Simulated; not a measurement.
According to plane-wave PAW PBE, PtS2 in the CdI2 type structure (P-3m1) relaxes to a = 3.577 Å, c = 6.488 Å. Pt has 6 nearest neighbours from 2.40 Å (octahedral); S has 3 nearest neighbours from 2.40 Å (trigonal pyramidal). Against the elements it lies at -0.38 eV/atom, with no fitted shifts.

The Kohn–Sham gap is 1.47 eV (indirect). The electron mass is 0.25, 0.61, 0.96 mₑ (principal values). The hole mass is 0.44, 1.5, 4.2 mₑ (principal values).

Measured, for comparison: gap (eV) 0.70 [bulk, cited; temperature not stated; as given in Two-dimensional noble-metal chalcogenides and phosphochalcogenides, Angew. Chem. Int. Ed. (2020), anie201914886, PMC7463173] against 1.47 (no spin–orbit coupling); a (Å) 3.542 [temperature not stated; as given in Torbjörn Björkman, The Journal of Chemical Physics (2014), arXiv:1406.2436] against 3.577; c (Å) 5.036 [temperature not stated; as given in Torbjörn Björkman, The Journal of Chemical Physics (2014), arXiv:1406.2436] against 6.488 (so far off that another phase or state, or a fault of the measured value, is possible). The calculation is for a static lattice.

Symmetry was held in the PBE relaxation. No spin polarisation was allowed. The volume lies over 15 % above that of the usual cell of this phase: another minimum, or an error of the functional. A crystal of weakly bound layers computed without a dispersion correction: the cell and the soft elastic constants depend strongly on that. The references are the lowest solids computed at this level, not always the standard phases. Spin–orbit coupling is left out wherever it is not named.

Potentials: the later of the program's two PAW sets.
